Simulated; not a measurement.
C2H4Cl2, closed shell: a trajectory.

in.yaml

```yaml
crystal:
  periodic: [false, false, false]
  atoms:
    - {symbol: C, position_ang: [-0.202530, -0.649834, 0.071920]}
    - {symbol: Cl, position_ang: [1.170964, -1.582510, 0.706360]}
    - {symbol: Cl, position_ang: [-0.673431, -1.255265, -1.531383]}
    - {symbol: H, position_ang: [-1.040165, -0.863410, 0.731097]}
    - {symbol: C, position_ang: [0.126988, 0.816112, 0.014685]}
    - {symbol: H, position_ang: [0.969846, 0.989971, -0.654375]}
    - {symbol: H, position_ang: [0.386289, 1.172705, 1.013030]}
    - {symbol: H, position_ang: [-0.737859, 1.372130, -0.351332]}
basis:
  gaussian: {orbitals: def2-SVP}
hamiltonian: {xc: pbe0, dispersion: d4}
md: {n_steps: 25, timestep: 1.0, temperature: 8000, ensemble: nvt_langevin, seed: 170, friction: 0.01, initial_velocities: maxwell_boltzmann}
```

Run by:

```bash
dft run in.yaml --threads 4 --pin off --events-out ev --progress --plain --max-ram 9574MiB
```

The run's output:

```
Functional definition: PBE0
  name "PBE0"
  cite "Adamo & Barone, J. Chem. Phys. 110, 6158 (1999) doi:10.1063/1.478522"
  cite "Perdew, Burke & Ernzerhof, Phys. Rev. Lett. 77, 3865 (1996) doi:10.1103/PhysRevLett.77.3865"
  parent pbe
  parameter a = 0.25
  parameter kappa = 0.804
  parameter beta = 0.06672455060314922
  exchange = (1 - a)*pbe_x(kappa = kappa, mu = beta*pi^2/3) + a*exact_x
  correlation = pbe_c(beta = beta)
896 factors; integrals over basis functions are off by at most 2.4e-4 eV
mean field evaluation 1: about -27161.4395 eV, gradient 3.5e1 eV
mean field evaluation 2: about -27160.7457 eV, gradient 3.8e1 eV
mean field evaluation 4: about -27164.3914 eV, gradient 1.9e0 eV
mean field evaluation 8: about -27164.4275 eV, gradient 2.8e-2 eV
mean field -27164.42750897 eV, -998.2742982442 hartree, gradient 8.4e-6 eV, S^2 0.000000; 0 other end points of the search recorded, 0 dependent functions left out
the calculation of the forces begins
reference -27164.42753000 eV, -998.2742990171 hartree; 25, 25 occupied and 59, 59 virtual orbitals, 896 factors
md step     0: t =     0.00 fs  T =  7000.0 K  F+E_penalty+E_count = -27164.57379435 eV  E_kin = 7.238560 eV  (25 SCF iters)
md step     1: t =     1.00 fs  T =  7063.0 K  F+E_penalty+E_count = -27164.07693507 eV  E_kin = 7.303736 eV  (29 SCF iters, 7 dispersion substeps)
md step     2: t =     2.00 fs  T =  5849.9 K  F+E_penalty+E_count = -27163.07540007 eV  E_kin = 6.049268 eV  (29 SCF iters, 7 dispersion substeps)
md step     3: t =     3.00 fs  T =  5151.4 K  F+E_penalty+E_count = -27162.10151367 eV  E_kin = 5.327001 eV  (29 SCF iters, 7 dispersion substeps)
md step     4: t =     4.00 fs  T =  4444.1 K  F+E_penalty+E_count = -27161.08458554 eV  E_kin = 4.595582 eV  (30 SCF iters, 7 dispersion substeps)
md step     5: t =     5.00 fs  T =  4371.8 K  F+E_penalty+E_count = -27160.19234594 eV  E_kin = 4.520752 eV  (30 SCF iters, 7 dispersion substeps)
md step     6: t =     6.00 fs  T =  4283.6 K  F+E_penalty+E_count = -27159.52613921 eV  E_kin = 4.429608 eV  (32 SCF iters, 7 dispersion substeps)
md step     7: t =     7.00 fs  T =  4006.5 K  F+E_penalty+E_count = -27159.13734470 eV  E_kin = 4.143006 eV  (32 SCF iters, 7 dispersion substeps)
md step     8: t =     8.00 fs  T =  4293.4 K  F+E_penalty+E_count = -27158.94600098 eV  E_kin = 4.439754 eV  (32 SCF iters, 7 dispersion substeps)
md step     9: t =     9.00 fs  T =  3825.9 K  F+E_penalty+E_count = -27158.82412945 eV  E_kin = 3.956290 eV  (33 SCF iters, 7 dispersion substeps)
md step    10: t =    10.00 fs  T =  3649.1 K  F+E_penalty+E_count = -27158.53347467 eV  E_kin = 3.773449 eV  (32 SCF iters, 7 dispersion substeps)
md step    11: t =    11.00 fs  T =  3886.7 K  F+E_penalty+E_count = -27158.04125887 eV  E_kin = 4.019141 eV  (34 SCF iters, 7 dispersion substeps)
md step    12: t =    12.00 fs  T =  4053.8 K  F+E_penalty+E_count = -27158.06730341 eV  E_kin = 4.191930 eV  (34 SCF iters, 7 dispersion substeps)
md step    13: t =    13.00 fs  T =  4466.7 K  F+E_penalty+E_count = -27158.52504097 eV  E_kin = 4.618951 eV  (33 SCF iters, 7 dispersion substeps)
md step    14: t =    14.00 fs  T =  4505.0 K  F+E_penalty+E_count = -27158.40866212 eV  E_kin = 4.658480 eV  (34 SCF iters, 7 dispersion substeps)
md step    15: t =    15.00 fs  T =  4411.2 K  F+E_penalty+E_count = -27157.94082604 eV  E_kin = 4.561567 eV  (29 SCF iters, 7 dispersion substeps)
md step    16: t =    16.00 fs  T =  3782.3 K  F+E_penalty+E_count = -27157.55754621 eV  E_kin = 3.911164 eV  (34 SCF iters, 7 dispersion substeps)
md step    17: t =    17.00 fs  T =  4248.1 K  F+E_penalty+E_count = -27157.42675983 eV  E_kin = 4.392880 eV  (33 SCF iters, 7 dispersion substeps)
md step    18: t =    18.00 fs  T =  4709.9 K  F+E_penalty+E_count = -27157.61400019 eV  E_kin = 4.870420 eV  (34 SCF iters, 7 dispersion substeps)
md step    19: t =    19.00 fs  T =  4760.4 K  F+E_penalty+E_count = -27158.08875017 eV  E_kin = 4.922647 eV  (35 SCF iters, 7 dispersion substeps)
md step    20: t =    20.00 fs  T =  5329.4 K  F+E_penalty+E_count = -27158.68104083 eV  E_kin = 5.511023 eV  (33 SCF iters, 7 dispersion substeps)
md step    21: t =    21.00 fs  T =  5735.5 K  F+E_penalty+E_count = -27159.21772538 eV  E_kin = 5.930990 eV  (33 SCF iters, 7 dispersion substeps)
md step    22: t =    22.00 fs  T =  5703.8 K  F+E_penalty+E_count = -27159.10450721 eV  E_kin = 5.898232 eV  (33 SCF iters, 7 dispersion substeps)
md step    23: t =    23.00 fs  T =  5735.6 K  F+E_penalty+E_count = -27158.72948524 eV  E_kin = 5.931046 eV  (34 SCF iters, 7 dispersion substeps)
md step    24: t =    24.00 fs  T =  6907.0 K  F+E_penalty+E_count = -27159.14516016 eV  E_kin = 7.142427 eV  (33 SCF iters, 7 dispersion substeps)
md step    25: t =    25.00 fs  T =  6228.9 K  F+E_penalty+E_count = -27158.44799308 eV  E_kin = 6.441189 eV  (28 SCF iters, 7 dispersion substeps)
Total energy: -27158.44801424 eV, -998.0545558660 hartree
Atom 0 at    -0.548601    -0.419105     0.008921 Å, force     0.402594    -3.094735    -0.659038 eV/Å
Atom 1 at     1.234992    -1.462919     1.168359 Å, force    -2.086927    -0.566302    -0.616338 eV/Å
Atom 2 at    -0.850529    -1.477577    -1.966847 Å, force     0.990602     1.252650     1.308062 eV/Å
Atom 3 at    -1.509423    -0.953866    -0.057947 Å, force     0.179584     0.591556     1.599102 eV/Å
Atom 4 at     0.181890     0.754101     0.110847 Å, force     5.089568    -2.870231     4.792195 eV/Å
Atom 5 at     1.241345     0.207713    -0.003513 Å, force    -1.333019     1.280579    -0.526885 eV/Å
Atom 6 at     0.710186     1.297439     1.086666 Å, force    -2.228428    -2.196998    -0.810042 eV/Å
Atom 7 at     0.314969     1.584765    -0.355364 Å, force    -1.013973     5.603480    -5.087056 eV/Å
Dipole moment:    -0.110129     0.753438     0.224381 e Å

[the SCF lines of later steps are left out]
```

Hardware: 4 CPU threads of an AMD EPYC 9B45, shared host. Wall time about 11 s.


The run ended normally. The set temperature is far above any at which the molecule holds together: the atoms start with that much kinetic energy, which flows into stretching the bonds.